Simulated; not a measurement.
Results of r²SCANh (PAW) for rock-salt CsF.

Settings: plane-wave cutoff 520 eV, 8×8×8 k mesh, Fermi–Dirac smearing 0.01 eV, scalar-relativistic PAW data made under PBE.

Response to compression and expansion:

```json
[
 {"V (Å³/atom)": "25.703", "P (GPa)": "1.51", "direct gap at Γ (eV)": "7.749", "smallest gap on the k mesh (eV)": "7.080"},
 {"V (Å³/atom)": "26.544", "P (GPa)": "0.51", "direct gap at Γ (eV)": "7.564", "smallest gap on the k mesh (eV)": "7.129"},
 {"V (Å³/atom)": "27.056", "P (GPa)": "-0.02", "direct gap at Γ (eV)": "7.458", "smallest gap on the k mesh (eV)": "7.056"},
 {"V (Å³/atom)": "27.732", "P (GPa)": "-0.62", "direct gap at Γ (eV)": "7.323", "smallest gap on the k mesh (eV)": "6.960"},
 {"V (Å³/atom)": "28.409", "P (GPa)": "-1.14", "direct gap at Γ (eV)": "7.196", "smallest gap on the k mesh (eV)": "6.868"}
]
```

The fundamental gap (7.06 eV at the equilibrium volume, on the SCF mesh) lies elsewhere than Γ–Γ.

Measured, for comparison: band gap 9.9 eV (temperature not stated, not corrected to a static lattice, our sources range from 9.90 to 10.00; as tabulated in Aguado et al. (1998), arXiv:cond-mat/9809176).

Spin–orbit coupling is not included.
